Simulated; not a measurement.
# Al2 (triplet): wave-function methods side by side at distance Al1–Al2 = 4.695 Å, cc-pVDZ

How much of the correlation energy of Al2 (triplet) does each wave-function method recover here?

Method: cc-pVDZ, core rule «outside noble gas», up to 10 orbitals frozen; program: unnamed code, Gaussian basis.

Plan: UHF; CCSD(T) on ROHF; CCSD(T) on UHF; BCCD(T) on ROHF; CISD; CCSDT(Q) on ROHF; CCSDT(Q) on UHF; CISDTQ; CASSCF and MRCISD+Q, 4 electrons in 4 orbitals; CASSCF and NEVPT2, 4 electrons in 4 orbitals; CASSCF and MRCISD+Q, 6 electrons in 8 orbitals; CASSCF and NEVPT2, 6 electrons in 8 orbitals; Full CI.

22 further runs of the same task are left out: 13 that didn't finish, 9 set aside as unsound or not needed.

## Step 1: What is computed

The geometry derives from a PBE0/def2-TZVP stationary point (not a proven minimum). One bond is set to the value named and the two fragments are kept rigid.

2 atoms, charge 0, spin multiplicity 3.

Atoms are counted from 1 here; the program's logs count them from 0.

No contacts short enough for the rule that draws bonds.

In the tables R marks a restricted open-shell determinant and U an unrestricted one; 'pair' is the active space of 4 electrons in 4 orbitals; 'valence' is the active space of 6 electrons in 8 orbitals; energies count from the table's Hartree-Fock row.

## Step 2: UHF

Contents of in.yaml:

```yaml
crystal:
  periodic: [false, false, false]
  atoms:
    - {symbol: Al, position_ang: [0.000000, 0.000000, 0.000000]}
    - {symbol: Al, position_ang: [0.000000, 0.000000, 4.695000]}
basis:
  gaussian: {orbitals: cc-pVDZ}
magnetization: {spin_polarized: true, initial_magnetization: 2}
hamiltonian: {xc: hf}
output: {orbitals: {seedname: orbitals}}
```

The run is started by

```bash
$ dft run in.yaml --threads 1 --pin off --events-out ev --progress --plain --max-ram 2393MiB
```

The program printed:

```text
Functional definition: HF
  name "HF"
  cite "Fock, Z. Phys. 61, 126 (1930) doi:10.1007/BF01340294"
  parent pbe
  exchange = exact_x
  correlation = 0
364 factors; integrals over basis functions are off by at most 2.1e-4 eV
mean field evaluation 1: about -13162.3416 eV, gradient 2.7e0 eV
mean field evaluation 2: about -13162.3524 eV, gradient 2.8e0 eV
mean field evaluation 4: about -13162.5590 eV, gradient 2.1e-1 eV
mean field evaluation 8: about -13162.5614 eV, gradient 1.2e-1 eV
mean field evaluation 16: about -13162.5626 eV, gradient 9.2e-5 eV
mean field evaluation 32: about -13163.4983 eV, gradient 1.7e-5 eV
mean field evaluation 64: about -13162.5626 eV, gradient 8.4e-3 eV
mean field evaluation 96: about -13163.4715 eV, gradient 1.0e-1 eV
mean field evaluation 128: about -13163.4689 eV, gradient 7.6e-2 eV
mean field evaluation 160: about -13162.5302 eV, gradient 3.9e0 eV
mean field evaluation 192: about -13163.2090 eV, gradient 3.9e-1 eV
mean field evaluation 224: about -13163.3101 eV, gradient 1.8e0 eV
mean field evaluation 256: about -13163.3960 eV, gradient 2.4e-1 eV
mean field evaluation 288: about -13163.4880 eV, gradient 1.9e-1 eV
mean field -13163.49832209 eV, -483.7496407974 hartree, gradient 3.3e-6 eV, S^2 2.029399; 8 other end points of the search recorded, 0 dependent functions left out
reference -13163.49832209 eV, -483.7496407974 hartree; 14, 12 occupied and 22, 24 virtual orbitals, 364 factors
Total energy: -13163.49832209 eV, -483.7496407974 hartree
```

It took 1.4 s on 1 thread of Arm Neoverse V1, shared host.

From the report: ⟨S²⟩ of the determinant 2.029 (pure triplet: 2.00).

## Step 3: CCSD(T) on ROHF

Contents of in.yaml:

```yaml
crystal:
  periodic: [false, false, false]
  atoms:
    - {symbol: Al, position_ang: [0.000000, 0.000000, 0.000000]}
    - {symbol: Al, position_ang: [0.000000, 0.000000, 4.695000]}
basis:
  gaussian: {orbitals: cc-pVDZ}
magnetization: {spin_polarized: false, initial_magnetization: 2}
correlation: {method: ccsd_t, electrons: outside_noble_gas}
output: {forces: true}
```

Same command.

The program printed, shortened:

```text
Functional definition: HF
  name "HF"
  cite "Fock, Z. Phys. 61, 126 (1930) doi:10.1007/BF01340294"
  parent pbe
[...]
364 factors; integrals over basis functions are off by at most 2.1e-4 eV
[...]
mean field -13163.31916694 eV, -483.7430569667 hartree, gradient 9.5e-7 eV, S^2 2.000000; 32 other end points of the search recorded, 0 dependent functions left out
[...]
determinant -13163.31916694 eV, -483.7430569667 hartree, with singles and doubles -13166.07996235 eV, -483.8445143267 hartree
determinant -13163.29908875 eV, -483.7423191070 hartree, with singles and doubles -13166.06186744 eV, -483.8438493510 hartree
determinant -13163.24256471 eV, -483.7402418869 hartree, with singles and doubles -13165.99929866 eV, -483.8415499909 hartree
determinant -13163.20557688 eV, -483.7388826090 hartree, with singles and doubles -13165.96619140 eV, -483.8403333216 hartree
[...]
determinant -13162.49655691 eV, -483.7128266059 hartree, with singles and doubles -13165.80386108 eV, -483.8343677924 hartree
10 core orbitals not correlated: weight in the atoms' cores, before any rotation towards them, 1.000 or more for the frozen orbitals, at most 0.000 for the correlated occupied ones
reference -13163.31916694 eV, -483.7430569667 hartree; 4, 2 occupied and 22, 24 virtual orbitals, 364 factors
second order -1.77252385 eV of doubles, -0.10023023 eV of singles
cycle   1  -2.76062985 eV  change   -7.8e-7 eV  update   1.2e-6
[...]
cycle   9  -2.76063025 eV  change   2.9e-10 eV  update   2.0e-8
perturbative correction -0.05290140 eV, -0.0019440907 hartree
[...]
Total energy: -13166.13269859 eV, -483.8464523479 hartree
Atom 0 at     0.000000     0.000000     0.000000 Å, force     0.000000    -0.000000     0.149408 eV/Å
Atom 1 at     0.000000     0.000000     4.695000 Å, force    -0.000000    -0.000000    -0.149408 eV/Å
Dipole moment:    -0.000000     0.000000     0.180712 e Å
```

Wall time 7.5 s (1 thread of Arm Neoverse V1, shared host).

From the report: correlation -2.8135 eV; T1 0.028; largest double amplitude 0.09.

## Step 4: CCSD(T) on UHF

Changes to in.yaml since step 3:

```diff
@@ -7,3 +7,3 @@
   gaussian: {orbitals: cc-pVDZ}
-magnetization: {spin_polarized: false, initial_magnetization: 2}
+magnetization: {spin_polarized: true, initial_magnetization: 2}
 correlation: {method: ccsd_t, electrons: outside_noble_gas}
```

Launched as before.

The program printed, shortened:

```text
Functional definition: HF
  name "HF"
  cite "Fock, Z. Phys. 61, 126 (1930) doi:10.1007/BF01340294"
  parent pbe
[...]
364 factors; integrals over basis functions are off by at most 2.1e-4 eV
[...]
mean field -13163.49832209 eV, -483.7496407974 hartree, gradient 2.1e-6 eV, S^2 2.029399; 34 other end points of the search recorded, 0 dependent functions left out
determinant -13163.49832209 eV, -483.7496407974 hartree, with singles and doubles -13166.08736231 eV, -483.8447862705 hartree
determinant -13163.42609546 eV, -483.7469865174 hartree, with singles and doubles -13166.00760823 eV, -483.8418553620 hartree
determinant -13163.39187156 eV, -483.7457288125 hartree, with singles and doubles -13165.97445594 eV, -483.8406370377 hartree
determinant -13163.22063101 eV, -483.7394358383 hartree, with singles and doubles -13165.83254370 eV, -483.8354218590 hartree
[...]
determinant -13162.56264641 eV, -483.7152553500 hartree, with singles and doubles -13165.80866797 eV, -483.8345444423 hartree
10 core orbitals not correlated: weight in the atoms' cores, before any rotation towards them, 1.000 or more for the frozen orbitals, at most 0.000 for the correlated occupied ones
reference -13163.49832209 eV, -483.7496407974 hartree; 4, 2 occupied and 22, 24 virtual orbitals, 364 factors
second order -1.69607042 eV of doubles, -0.00000000 eV of singles
cycle   1  -2.58894421 eV  change   -8.2e-7 eV  update   1.1e-6
[...]
cycle   8  -2.58894444 eV  change    5.3e-9 eV  update   2.1e-8
perturbative correction -0.04558551 eV, -0.0016752367 hartree
[...]
Total energy: -13166.13285205 eV, -483.8464579874 hartree
Atom 0 at     0.000000     0.000000     0.000000 Å, force     0.000000    -0.000000     0.145047 eV/Å
Atom 1 at     0.000000     0.000000     4.695000 Å, force     0.000000     0.000000    -0.145047 eV/Å
Dipole moment:     0.000000     0.000000     0.181584 e Å
```

Run time: 7.5 s. Hardware: 1 thread of Arm Neoverse V1, shared host.

From the report: ⟨S²⟩ of the determinant 2.029 (pure triplet: 2.00); correlation -2.6345 eV; T1 0.018; largest double amplitude 0.09.

## Step 5: BCCD(T) on ROHF

Contents of in.yaml:

```yaml
crystal:
  periodic: [false, false, false]
  atoms:
    - {symbol: Al, position_ang: [0.000000, 0.000000, 0.000000]}
    - {symbol: Al, position_ang: [0.000000, 0.000000, 4.695000]}
basis:
  gaussian: {orbitals: cc-pVDZ}
magnetization: {spin_polarized: false, initial_magnetization: 2}
correlation: {method: bccd_t, electrons: outside_noble_gas}
```

Launched as before.

The program printed, shortened:

```text
Functional definition: HF
  name "HF"
  cite "Fock, Z. Phys. 61, 126 (1930) doi:10.1007/BF01340294"
  parent pbe
[...]
364 factors; integrals over basis functions are off by at most 2.1e-4 eV
[...]
mean field -13163.31916694 eV, -483.7430569667 hartree, gradient 9.5e-7 eV, S^2 2.000000; 32 other end points of the search recorded, 0 dependent functions left out
[...]
determinant -13163.31916694 eV, -483.7430569667 hartree, with singles and doubles -13166.07996235 eV, -483.8445143267 hartree
determinant -13163.29908875 eV, -483.7423191070 hartree, with singles and doubles -13166.06186744 eV, -483.8438493510 hartree
determinant -13163.24256471 eV, -483.7402418869 hartree, with singles and doubles -13165.99929866 eV, -483.8415499909 hartree
determinant -13163.20557688 eV, -483.7388826090 hartree, with singles and doubles -13165.96619140 eV, -483.8403333216 hartree
[...]
determinant -13163.20557688 eV, -483.7388826090 hartree, with singles and doubles -13165.96642167 eV, -483.8403417840 hartree
determinant -13163.03660503 eV, -483.7326730081 hartree, with singles and doubles -13165.82530872 eV, -483.8351559784 hartree
determinant -13162.49655691 eV, -483.7128266059 hartree, with singles and doubles -13165.80386108 eV, -483.8343677924 hartree
10 core orbitals not correlated: weight in the atoms' cores, before any rotation towards them, 1.000 or more for the frozen orbitals, at most 0.000 for the correlated occupied ones
reference -13163.31916694 eV, -483.7430569667 hartree; 4, 2 occupied and 22, 24 virtual orbitals, 364 factors
second order -1.77252385 eV of doubles, -0.10023023 eV of singles
cycle   1  -2.76577271 eV  change   -5.1e-3 eV  update   2.4e-3
[...]
cycle  10  -2.76323773 eV  change    3.1e-6 eV  update   6.4e-6
perturbative correction -0.04959385 eV, -0.0018225402 hartree
Total energy: -13166.13199851 eV, -483.8464266205 hartree
```

Run time: 7 s. Hardware: 1 thread of Arm Neoverse V1, shared host.

From the report: correlation -2.8128 eV; largest double amplitude 0.09.

## Step 6: CISD

Changes to in.yaml since step 5:

```diff
@@ -8,2 +8,2 @@
 magnetization: {spin_polarized: false, initial_magnetization: 2}
-correlation: {method: bccd_t, electrons: outside_noble_gas}
+correlation: {active_space: {ras: {orbitals: [2, 2, 22], electrons: 6, max_holes: 2, max_particles: 2}, fixed_orbitals: true}}
```

Same command.

The program printed, shortened:

```text
Functional definition: HF
  name "HF"
  cite "Fock, Z. Phys. 61, 126 (1930) doi:10.1007/BF01340294"
  parent pbe
[...]
364 factors; integrals over basis functions are off by at most 2.1e-4 eV
[...]
mean field -13163.31916694 eV, -483.7430569667 hartree, gradient 9.5e-7 eV, S^2 2.000000; 24 other end points of the search recorded, 0 dependent functions left out
reference -13163.31916694 eV, -483.7430569667 hartree; 14, 12 occupied and 22, 24 virtual orbitals, 364 factors
state -13165.91381679 eV, -483.8384085900 hartree
Total energy: -13165.91381679 eV, -483.8384085900 hartree
```

Run time: 2.3 s. Hardware: 1 thread of Arm Neoverse V1, shared host.

From the report: 5,296 determinants.

## Step 7: CCSDT(Q) on ROHF

Changes to in.yaml since step 6:

```diff
@@ -8,2 +8,2 @@
 magnetization: {spin_polarized: false, initial_magnetization: 2}
-correlation: {active_space: {ras: {orbitals: [2, 2, 22], electrons: 6, max_holes: 2, max_particles: 2}, fixed_orbitals: true}}
+correlation: {method: ccsdt_q, electrons: outside_noble_gas}
```

The command is unchanged.

The program printed, shortened:

```text
Functional definition: HF
  name "HF"
  cite "Fock, Z. Phys. 61, 126 (1930) doi:10.1007/BF01340294"
  parent pbe
[...]
642 factors; integrals over basis functions are off by at most 1.1e-7 eV
[...]
mean field -13163.31919162 eV, -483.7430578739 hartree, gradient 9.6e-7 eV, S^2 2.000000; 31 other end points of the search recorded, 0 dependent functions left out
[...]
determinant -13163.31919162 eV, -483.7430578739 hartree, with singles and doubles -13166.08000204 eV, -483.8445157854 hartree
determinant -13163.24260225 eV, -483.7402432663 hartree, with singles and doubles -13165.99935052 eV, -483.8415518968 hartree
determinant -13163.20562081 eV, -483.7388842234 hartree, with singles and doubles -13165.96624864 eV, -483.8403354252 hartree
determinant -13163.03661502 eV, -483.7326733753 hartree, with singles and doubles -13165.82474673 eV, -483.8351353258 hartree
[...]
determinant -13163.20562081 eV, -483.7388842234 hartree, with singles and doubles -13165.96647639 eV, -483.8403437949 hartree
determinant -13163.03661502 eV, -483.7326733753 hartree, with singles and doubles -13165.82533656 eV, -483.8351570016 hartree
determinant -13162.49659152 eV, -483.7128278777 hartree, with singles and doubles -13165.80390427 eV, -483.8343693796 hartree
10 core orbitals not correlated: weight in the atoms' cores, before any rotation towards them, 1.000 or more for the frozen orbitals, at most 0.000 for the correlated occupied ones
reference -13163.31919162 eV, -483.7430578739 hartree; 4, 2 occupied and 22, 24 virtual orbitals, 642 factors
second order -1.77254985 eV of doubles, -0.10023045 eV of singles
cycle   1  -2.44996695 eV  change   -5.8e-1 eV  update   8.9e-2
[...]
cycle  25  -2.87627070 eV  change   -1.1e-7 eV  update   4.1e-7
perturbative correction -0.02016339 eV, -0.0007409908 hartree
Total energy: -13166.21562571 eV, -483.8494998632 hartree
```

It took 12 s on 1 thread of Arm Neoverse V1, shared host.

From the report: correlation -2.8964 eV; T1 0.072; largest double amplitude 0.48.

## Step 8: CCSDT(Q) on UHF

Changes to in.yaml since step 7:

```diff
@@ -7,3 +7,3 @@
   gaussian: {orbitals: cc-pVDZ}
-magnetization: {spin_polarized: false, initial_magnetization: 2}
+magnetization: {spin_polarized: true, initial_magnetization: 2}
 correlation: {method: ccsdt_q, electrons: outside_noble_gas}
```

Launched as before.

The program printed, shortened:

```text
Functional definition: HF
  name "HF"
  cite "Fock, Z. Phys. 61, 126 (1930) doi:10.1007/BF01340294"
  parent pbe
[...]
642 factors; integrals over basis functions are off by at most 1.1e-7 eV
[...]
mean field -13163.49834806 eV, -483.7496417516 hartree, gradient 1.5e-6 eV, S^2 2.029399; 35 other end points of the search recorded, 0 dependent functions left out
determinant -13163.49834806 eV, -483.7496417516 hartree, with singles and doubles -13166.08740253 eV, -483.8447877485 hartree
determinant -13163.47703570 eV, -483.7488585367 hartree, with singles and doubles -13166.06916713 eV, -483.8441176096 hartree
determinant -13163.42613274 eV, -483.7469878874 hartree, with singles and doubles -13166.00765995 eV, -483.8418572627 hartree
determinant -13163.39191490 eV, -483.7457304051 hartree, with singles and doubles -13165.97451398 eV, -483.8406391709 hartree
[...]
determinant -13163.39191490 eV, -483.7457304051 hartree, with singles and doubles -13165.97472760 eV, -483.8406470211 hartree
determinant -13163.22064406 eV, -483.7394363179 hartree, with singles and doubles -13165.83366645 eV, -483.8354631193 hartree
determinant -13162.56268170 eV, -483.7152566472 hartree, with singles and doubles -13165.80871097 eV, -483.8345460223 hartree
10 core orbitals not correlated: weight in the atoms' cores, before any rotation towards them, 1.000 or more for the frozen orbitals, at most 0.000 for the correlated occupied ones
reference -13163.49834806 eV, -483.7496417516 hartree; 4, 2 occupied and 22, 24 virtual orbitals, 642 factors
second order -1.69609503 eV of doubles, -0.00000000 eV of singles
cycle   1  -2.24855666 eV  change   -5.5e-1 eV  update   9.0e-2
[...]
cycle  28  -2.69131442 eV  change   -2.1e-7 eV  update   5.6e-7
perturbative correction -0.01869605 eV, -0.0006870673 hartree
Total energy: -13166.20835854 eV, -483.8492327997 hartree
```

Wall time 13 s (1 thread of Arm Neoverse V1, shared host).

From the report: ⟨S²⟩ of the determinant 2.029 (pure triplet: 2.00); correlation -2.7100 eV; T1 0.061; largest double amplitude 0.42.

## Step 9: CISDTQ

Contents of in.yaml:

```yaml
crystal:
  periodic: [false, false, false]
  atoms:
    - {symbol: Al, position_ang: [0.000000, 0.000000, 0.000000]}
    - {symbol: Al, position_ang: [0.000000, 0.000000, 4.695000]}
basis:
  gaussian: {orbitals: cc-pVDZ}
magnetization: {spin_polarized: false, initial_magnetization: 2}
correlation: {active_space: {ras: {orbitals: [2, 2, 22], electrons: 6, max_holes: 4, max_particles: 4}, fixed_orbitals: true}}
```

Launched as before.

The program printed, shortened:

```text
Functional definition: HF
  name "HF"
  cite "Fock, Z. Phys. 61, 126 (1930) doi:10.1007/BF01340294"
  parent pbe
[...]
364 factors; integrals over basis functions are off by at most 2.1e-4 eV
[...]
mean field -13163.31916694 eV, -483.7430569667 hartree, gradient 9.5e-7 eV, S^2 2.000000; 24 other end points of the search recorded, 0 dependent functions left out
reference -13163.31916694 eV, -483.7430569667 hartree; 14, 12 occupied and 22, 24 virtual orbitals, 364 factors
state -13166.20160423 eV, -483.8489845834 hartree
Total energy: -13166.20160423 eV, -483.8489845834 hartree
```

It took 6.5 s on 1 thread of Arm Neoverse V1, shared host.

From the report: 385,672 determinants.

## Step 10: CASSCF and MRCISD+Q, 4 electrons in 4 orbitals

Contents of in.yaml:

```yaml
crystal:
  periodic: [false, false, false]
  atoms:
    - {symbol: Al, position_ang: [0.000000, 0.000000, 0.000000]}
    - {symbol: Al, position_ang: [0.000000, 0.000000, 4.695000]}
basis:
  gaussian: {orbitals: cc-pVDZ}
magnetization: {spin_polarized: false, initial_magnetization: 2}
correlation: {method: fic_mrcisd_q, electrons: outside_noble_gas, active_space: {window: {electrons: 4, orbitals: 4}}}
```

The command is unchanged.

The program printed, shortened:

```text
Functional definition: HF
  name "HF"
  cite "Fock, Z. Phys. 61, 126 (1930) doi:10.1007/BF01340294"
  parent pbe
[...]
364 factors; integrals over basis functions are off by at most 2.1e-4 eV
[...]
mean field -13163.31916694 eV, -483.7430569667 hartree, gradient 9.5e-7 eV, S^2 2.000000; 24 other end points of the search recorded, 0 dependent functions left out
reference -13163.20557688 eV, -483.7388826090 hartree; 14, 12 occupied and 22, 24 virtual orbitals, 364 factors
state -13163.67639220 eV, -483.7561847531 hartree
contracted CI cycle   1: correlation 0.00000000 eV, 0.0000000000 hartree, residual 7.14e0 eV
contracted CI cycle   2: correlation -2.15815663 eV, -0.0793107933 hartree, residual 1.49e0 eV
contracted CI cycle   3: correlation -2.26330489 eV, -0.0831749207 hartree, residual 4.11e-1 eV
contracted CI cycle   4: correlation -2.27127179 eV, -0.0834676987 hartree, residual 1.69e-1 eV
[...]
contracted CI cycle   6: correlation -2.27532049 eV, -0.0836164856 hartree, residual 4.91e-2 eV
contracted CI cycle   7: correlation -2.27551377 eV, -0.0836235887 hartree, residual 4.03e-2 eV
contracted CI cycle   8: correlation -2.27562532 eV, -0.0836276880 hartree, residual 2.25e-2 eV
contracted CI cycle   9: correlation -2.27564862 eV, -0.0836285443 hartree, residual 7.89e-3 eV
contracted CI cycle  10: correlation -2.27565100 eV, -0.0836286317 hartree, residual 2.36e-3 eV
contracted CI cycle  11: correlation -2.27565119 eV, -0.0836286386 hartree, residual 7.75e-4 eV
contracted CI cycle  12: correlation -2.27565121 eV, -0.0836286396 hartree, residual 3.32e-4 eV
state -13163.67445152 eV, -483.7561134345 hartree; corrected -13166.21272615 eV, -483.8493933066 hartree
state -13163.67445152 eV, -483.7561134345 hartree; corrected -13166.21272615 eV, -483.8493933066 hartree
WARN: the results are in doubt because another end's mean lies 0.002 eV lower, and its corrected mean 0.001 eV higher
Total energy: -13166.21272615 eV, -483.8493933066 hartree
In doubt: another end's mean lies 0.002 eV lower, and its corrected mean 0.001 eV higher
```

Run time: 15 s. Hardware: 1 thread of Arm Neoverse V1, shared host.

From the report: 16 determinants; active occupations 1.95, 1.00, 1.00, 0.06. Mind the lines of doubt at the end of the log.

## Step 11: CASSCF and NEVPT2, 4 electrons in 4 orbitals

Changes to in.yaml since step 10:

```diff
@@ -8,2 +8,2 @@
 magnetization: {spin_polarized: false, initial_magnetization: 2}
-correlation: {method: fic_mrcisd_q, electrons: outside_noble_gas, active_space: {window: {electrons: 4, orbitals: 4}}}
+correlation: {method: sc_nevpt2, electrons: outside_noble_gas, active_space: {window: {electrons: 4, orbitals: 4}}}
```

The command is unchanged.

The program printed, shortened:

```text
Functional definition: HF
  name "HF"
  cite "Fock, Z. Phys. 61, 126 (1930) doi:10.1007/BF01340294"
  parent pbe
[...]
364 factors; integrals over basis functions are off by at most 2.1e-4 eV
[...]
mean field -13163.31916694 eV, -483.7430569667 hartree, gradient 9.5e-7 eV, S^2 2.000000; 24 other end points of the search recorded, 0 dependent functions left out
reference -13163.20557688 eV, -483.7388826090 hartree; 14, 12 occupied and 22, 24 virtual orbitals, 364 factors
state -13163.67639220 eV, -483.7561847531 hartree
state -13163.67639220 eV, -483.7561847531 hartree; corrected -13165.24899533 eV, -483.8139768522 hartree
state -13163.67445152 eV, -483.7561134345 hartree
state -13163.67445152 eV, -483.7561134345 hartree; corrected -13165.24405057 eV, -483.8137951357 hartree
state -13163.67639220 eV, -483.7561847531 hartree; corrected -13165.24899533 eV, -483.8139768522 hartree
[...]
Total energy: -13165.24899533 eV, -483.8139768522 hartree
```

Run time: 15 s. Hardware: 1 thread of Arm Neoverse V1, shared host.

From the report: 36 determinants; active occupations 1.95, 1.00, 1.00, 0.05.

(Continued in part 2 of 2.)
